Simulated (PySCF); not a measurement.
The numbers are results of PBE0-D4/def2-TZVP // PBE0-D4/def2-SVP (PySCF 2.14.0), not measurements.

```python
import json, numpy as np
from pyscf import gto, dft
from fastk import lowrank_exchange
atoms = """
O      0.000821     0.398718    -0.000001
H     -0.754594    -0.198074     0.000003
H      0.753750    -0.201207    -0.000002
"""
def scf(charge, spin, dm0=None):
    mol = gto.M(atom=atoms, basis='def2-tzvp', ecp={}, charge=charge, spin=spin, verbose=4, max_memory=10080)
    mf = dft.KS(mol, xc='pbe0').density_fit(auxbasis="def2-universal-jkfit")
    mf.disp = 'd4'
    mf.grids.level = 3
    mf.conv_tol = 1e-8
    mf.max_cycle = 60
    mf.kernel(dm0)
    if not mf.converged:
        mf = mf.newton().run(mf.mo_coeff, mf.mo_occ).undo_soscf()
    return mf
mf = scf(0, 0)
lowrank_exchange(mf)  # same exchange matrices as the stock routine, built faster for response steps
e, occ = np.ravel(mf.mo_energy), np.ravel(mf.mo_occ)
ev = 27.211386245988
occupied, empty = np.sort(e[occ > 0]) * ev, np.sort(e[occ == 0]) * ev
print("highest occupied levels (eV):", np.round(occupied[-6:], 3))
print("lowest empty levels (eV):", np.round(empty[:6], 3))
res = dict(converged=bool(mf.converged), energy=mf.e_tot, dispersion=float(mf.get_dispersion()) if mf.do_disp() else 0.0, nlc=bool(mf.do_nlc()), nao=mf.mol.nao, cycles=mf.cycles,
           occupied=occupied[-8:].tolist(), empty=empty[:8].tolist(), dipole=mf.dip_moment().tolist(), s2=float(mf.spin_square()[0]),
           mulliken=mf.mulliken_pop(verbose=3)[1].tolist(), meta_lowdin=mf.mulliken_meta(verbose=3)[1].tolist())
mf.grids = dft.gen_grid.Grids(mf.mol).set(level=1).build()  # coarser grid for the response steps
dm = mf.make_rdm1()
res["vertical"] = []
for charge, spin in [(1, 1)]:
    ion = scf(charge, spin, np.array([dm / 2, dm / 2]) if dm.ndim == 2 else dm.sum(0))
    res["vertical"].append(dict(charge=charge, spin=spin, energy=ion.e_tot, converged=bool(ion.converged), s2=float(ion.spin_square()[0]), homo=float(np.ravel(ion.mo_energy)[np.ravel(ion.mo_occ) > 0].max() * ev)))
json.dump(res, open("result.json", "w"))
```

Output (fastk is a local helper that only speeds up exchange builds; the second block of atomic charges is the meta-Löwdin one):

```
nuclear repulsion = 9.14561736896568
number of shells = 19
number of NR pGTOs = 62
number of NR cGTOs = 43
basis = def2-tzvp
ecp = {}

******** <class 'pyscf.df.df_jk.DFRKS'> ********
method = DFRKS
initial guess = minao
damping factor = 0
level_shift factor = 0
DIIS = <class 'pyscf.scf.diis.CDIIS'>
diis_start_cycle = 1
diis_space = 8
diis_damp = 0
SCF conv_tol = 1e-08
SCF conv_tol_grad = None
SCF max_cycles = 60
direct_scf = False
XC library pyscf.dft.libxc version 7.1.2
    S. Lehtola, C. Steigemann, M. J. T. Oliveira, and M. A. L. Marques,  SoftwareX 7, 1–5 (2018)
XC functionals = pbe0
    C. Adamo and V. Barone,  J. Chem. Phys. 110, 6158 (1999)
    M. Ernzerhof and G. E. Scuseria,  J. Chem. Phys. 110, 5029 (1999)
radial grids:
    Treutler-Ahlrichs [JCP 102, 346 (1995); DOI:10.1063/1.469408] (M4) radial grids

becke partition: Becke, JCP 88, 2547 (1988); DOI:10.1063/1.454033
grids dens level: 3
symmetrized grids: False
small_rho_cutoff = 0
Initial guess from minao.
tot grids = 33704
******** <class 'pyscf.df.df.DF'> ********
auxbasis = def2-universal-jkfit
Calc dispersion correction with DFTD4.
Parameters: xc=pbe0, atm=True
init E= -76.2939368786846
  HOMO = -0.431976119870313  LUMO = -0.00397087778424776  gap/eV = 11.64662
cycle= 1 E= -76.2995375431069  delta_E= -0.0056  |g|= 0.661  |ddm|= 0.952
  HOMO = -0.174117744915485  LUMO = 0.0516439813217175  gap/eV = 6.14329
cycle= 2 E= -76.2144185285165  delta_E= 0.0851  |g|= 0.964  |ddm|= 0.817
  HOMO = -0.332391646402257  LUMO = 0.0264190666505328  gap/eV = 9.76374
cycle= 3 E= -76.377292116041  delta_E= -0.163  |g|= 0.0267  |ddm|= 0.499
  HOMO = -0.326379552272918  LUMO = 0.0308470750248233  gap/eV = 9.72063
cycle= 4 E= -76.3774155032675  delta_E= -0.000123  |g|= 0.00472  |ddm|= 0.0126
  HOMO = -0.326837477685643  LUMO = 0.0306194346998083  gap/eV = 9.72690
cycle= 5 E= -76.3774187016406  delta_E= -3.2e-06  |g|= 0.000567  |ddm|= 0.00187
  HOMO = -0.326994651053205  LUMO = 0.0305925371344316  gap/eV = 9.73044
cycle= 6 E= -76.3774187602816  delta_E= -5.86e-08  |g|= 1.93e-05  |ddm|= 0.000348
  HOMO = -0.32699054821294  LUMO = 0.0305947400079987  gap/eV = 9.73039
cycle= 7 E= -76.3774187603804  delta_E= -9.89e-11  |g|= 2.3e-06  |ddm|= 1.71e-05
  HOMO = -0.326989704731524  LUMO = 0.0305948157662215  gap/eV = 9.73037
Extra cycle  E= -76.3774187603809  delta_E= -5.12e-13  |g|= 2.24e-06  |ddm|= 2.35e-06
converged SCF energy = -76.3774187603809
highest occupied levels (eV): [-522.539  -28.27   -14.753  -11.039   -8.898]
lowest empty levels (eV): [ 0.833  2.885 10.075 11.59  12.107 12.402]
Calc dispersion correction with DFTD4.
Parameters: xc=pbe0, atm=True
Dipole moment(X, Y, Z, Debye): -0.00436, -2.09922,  0.00001
 ** Mulliken atomic charges  **
charge of    0O =     -0.64258
charge of    1H =      0.32129
charge of    2H =      0.32129
 ** Mulliken atomic charges  **
charge of    0O =     -0.68441
charge of    1H =      0.34221
charge of    2H =      0.34221
tot grids = 10128

nuclear repulsion = 9.14561736896568
number of shells = 19
number of NR pGTOs = 62
number of NR cGTOs = 43
basis = def2-tzvp
ecp = {}

******** <class 'pyscf.df.df_jk.DFUKS'> ********
method = DFUKS
initial guess = minao
damping factor = 0
level_shift factor = 0
DIIS = <class 'pyscf.scf.diis.CDIIS'>
diis_start_cycle = 1
diis_space = 8
diis_damp = 0
SCF conv_tol = 1e-08
SCF conv_tol_grad = None
SCF max_cycles = 60
direct_scf = False
number electrons alpha = 5  beta = 4
XC library pyscf.dft.libxc version 7.1.2
    S. Lehtola, C. Steigemann, M. J. T. Oliveira, and M. A. L. Marques,  SoftwareX 7, 1–5 (2018)
XC functionals = pbe0
    C. Adamo and V. Barone,  J. Chem. Phys. 110, 6158 (1999)
    M. Ernzerhof and G. E. Scuseria,  J. Chem. Phys. 110, 5029 (1999)
radial grids:
    Treutler-Ahlrichs [JCP 102, 346 (1995); DOI:10.1063/1.469408] (M4) radial grids

becke partition: Becke, JCP 88, 2547 (1988); DOI:10.1063/1.454033
grids dens level: 3
symmetrized grids: False
small_rho_cutoff = 0
tot grids = 33704
******** <class 'pyscf.df.df.DF'> ********
auxbasis = def2-universal-jkfit
Calc dispersion correction with DFTD4.
Parameters: xc=pbe0, atm=True
init E= -76.3773407017218
  alpha nocc = 5  HOMO = -0.326990667568047  LUMO = 0.0305946359588631
  beta  nocc = 4  HOMO = -0.405692154672458  LUMO = -0.326990667568047

WARN: HOMO -0.326990667568047 >= LUMO -0.326990667568047

cycle= 1 E= -75.8140318301766  delta_E= 0.563  |g|= 0.491  |ddm|= 0.489
  alpha nocc = 5  HOMO = -1.08341989012048  LUMO = -0.312614911950703
  beta  nocc = 4  HOMO = -1.05443731325958  LUMO = -0.806015374115169
  HOMO = -1.05443731326  LUMO = -0.806015374115  gap/eV = 6.75991
cycle= 2 E= -75.8295901934755  delta_E= -0.0156  |g|= 0.531  |ddm|= 0.486
  alpha nocc = 5  HOMO = -0.90846227112086  LUMO = -0.271216872530765
  beta  nocc = 4  HOMO = -0.878293169071327  LUMO = -0.618798120297747
  HOMO = -0.878293169071  LUMO = -0.618798120298  gap/eV = 7.06122
cycle= 3 E= -75.9166865723665  delta_E= -0.0871  |g|= 0.0314  |ddm|= 0.202
  alpha nocc = 5  HOMO = -0.889793658299818  LUMO = -0.260644875666536
  beta  nocc = 4  HOMO = -0.859437609730321  LUMO = -0.591611963701958
  HOMO = -0.85943760973  LUMO = -0.591611963702  gap/eV = 7.28791
cycle= 4 E= -75.91706799541  delta_E= -0.000381  |g|= 0.00434  |ddm|= 0.0167
  alpha nocc = 5  HOMO = -0.889759187956663  LUMO = -0.261143379404011
  beta  nocc = 4  HOMO = -0.858885775153603  LUMO = -0.590970524003055
  HOMO = -0.858885775154  LUMO = -0.590970524003  gap/eV = 7.29035
cycle= 5 E= -75.9170787310953  delta_E= -1.07e-05  |g|= 0.00139  |ddm|= 0.00288
  alpha nocc = 5  HOMO = -0.890228579729348  LUMO = -0.261169353961783
  beta  nocc = 4  HOMO = -0.859156789770651  LUMO = -0.591024178580525
  HOMO = -0.859156789771  LUMO = -0.591024178581  gap/eV = 7.29626
cycle= 6 E= -75.9170801843675  delta_E= -1.45e-06  |g|= 0.000344  |ddm|= 0.00114
  alpha nocc = 5  HOMO = -0.890250718476405  LUMO = -0.261218360074956
  beta  nocc = 4  HOMO = -0.859063884908672  LUMO = -0.590988033967193
  HOMO = -0.859063884909  LUMO = -0.590988033967  gap/eV = 7.29472
cycle= 7 E= -75.9170803170896  delta_E= -1.33e-07  |g|= 4.64e-05  |ddm|= 0.000422
  alpha nocc = 5  HOMO = -0.890255547855025  LUMO = -0.261215865629325
  beta  nocc = 4  HOMO = -0.85905164241084  LUMO = -0.590983590426227
  HOMO = -0.859051642411  LUMO = -0.590983590426  gap/eV = 7.29450
cycle= 8 E= -75.9170803197342  delta_E= -2.64e-09  |g|= 4.12e-06  |ddm|= 6.73e-05
  alpha nocc = 5  HOMO = -0.890255000761541  LUMO = -0.261216485470072
  beta  nocc = 4  HOMO = -0.859050807409631  LUMO = -0.590983040983922
  HOMO = -0.85905080741  LUMO = -0.590983040984  gap/eV = 7.29450
Extra cycle  E= -75.917080319747  delta_E= -1.27e-11  |g|= 1.92e-06  |ddm|= 3.92e-06
converged SCF energy = -75.917080319747  <S^2> = 0.75288226  2S+1 = 2.0028802
```

Cost: roughly 4 core-seconds.
